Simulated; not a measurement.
# BSiH₄ (doublet): inputs that go wrong at a displaced geometry (v1)

2 inputs are run for BSiH₄ (doublet) as typed; the log has to tell whether the result can be used and what must change.

The runs use an electronic-structure code, Gaussian basis; the settings change from run to run.

16 further runs of the same task are left out: 4 that didn't finish, 12 set aside as unsound or not needed.

### 1 What is computed

The geometry is a PBE0/def2-TZVP stationary point (not a proven minimum) with its atoms shifted at random (size 0.040 Å).

6 atoms, charge 0, spin multiplicity 2.

Atoms are counted from 1 here; the program's logs count them from 0.

Bond lengths: Si1–B2 1.934 Å, Si1–H3 1.491 Å, Si1–H4 1.488 Å, B2–H5 1.242 Å, B2–H6 1.209 Å. Angles: B2–Si1–H3 122.6°, B2–Si1–H4 123.1°, H3–Si1–H4 114.3°, Si1–B2–H5 121.4°, Si1–B2–H6 121.3°, H5–B2–H6 116.9°.

### 2 Input 1

File in.yaml:

```yaml
crystal:
  periodic: [false, false, false]
  atoms:
    - {symbol: Si, position_ang: [0.003517, 0.003982, 0.569745]}
    - {symbol: B, position_ang: [0.002684, -0.012161, -1.363797]}
    - {symbol: H, position_ang: [0.050648, 1.265873, 1.362885]}
    - {symbol: H, position_ang: [-0.052129, -1.234389, 1.392687]}
    - {symbol: H, position_ang: [-0.094513, 1.037550, -2.020205]}
    - {symbol: H, position_ang: [-0.030803, -1.049541, -1.983021]}
basis:
  gaussian: {orbitals: cc-pVDZ}
magnetization: {spin_polarized: false, initial_magnetization: 1}
hamiltonian: {pseudopotentials: {relativity: scalar}}
correlation: {method: ccsd_t, frozen_orbitals: {Si: 0}}
scf: {lower_state_search: off}
output: {forces: true}
```

Started as:

```bash
> dft run in.yaml --threads 1 --pin off --events-out ev --progress --plain --max-ram 2393MiB
```

Standard output:

```text
Functional definition: HF
  name "HF"
  cite "Fock, Z. Phys. 61, 126 (1930) doi:10.1007/BF01340294"
  parent pbe
  exchange = exact_x
  correlation = 0
these checks for a lower state are left out or cut short: starts, cluster_reference, orbital_swaps, neighbouring_geometries, increment
Error: "frozen_orbitals" has no count for B
```

Run time: 0.06 s. Hardware: 1 thread of AMD EPYC 7R43, shared host.

What is wrong: The run was refused. The frozen-orbital counts are incomplete or too large. Cure: leave frozen_orbitals out, or give each element a count that its core has.

### 3 Input 2

File in.yaml:

```yaml
crystal:
  periodic: [false, false, false]
  atoms:
    - {symbol: Si, position_ang: [0.003517, 0.003982, 0.569745]}
    - {symbol: B, position_ang: [0.002684, -0.012161, -1.363797]}
    - {symbol: H, position_ang: [0.050648, 1.265873, 1.362885]}
    - {symbol: H, position_ang: [-0.052129, -1.234389, 1.392687]}
    - {symbol: H, position_ang: [-0.094513, 1.037550, -2.020205]}
    - {symbol: H, position_ang: [-0.030803, -1.049541, -1.983021]}
basis:
  gaussian: {orbitals: STO-3G}
magnetization: {spin_polarized: false, initial_magnetization: 1}
hamiltonian: {xc: r2scan}
correlation: {method: sc_nevpt2, electrons: outside_noble_gas, active_space: {window: {electrons: 3, orbitals: 3}}}
```

Same command.

Standard output:

```text
Error: invalid value for `correlation.active_space`: it starts from restricted Hartree–Fock orbitals; set hamiltonian.xc: hf without magnetization.spin_polarized
```

Wall time 0.06 s (1 thread of AMD EPYC 7R43, shared host).

Diagnosis: The run was refused. An active space is asked on a functional's orbitals. Fix: start from Hartree-Fock.

### 4 How the runs ended

```csv
input,level,ended,cause,time
1,CCSD(T) on ROHF/cc-pVDZ,refused,the frozen-orbital counts are incomplete or too large,0.06 s
2,"NEVPT2(3,3)/STO-3G",refused,an active space is asked on a functional's orbitals,0.06 s
```

2 refused.
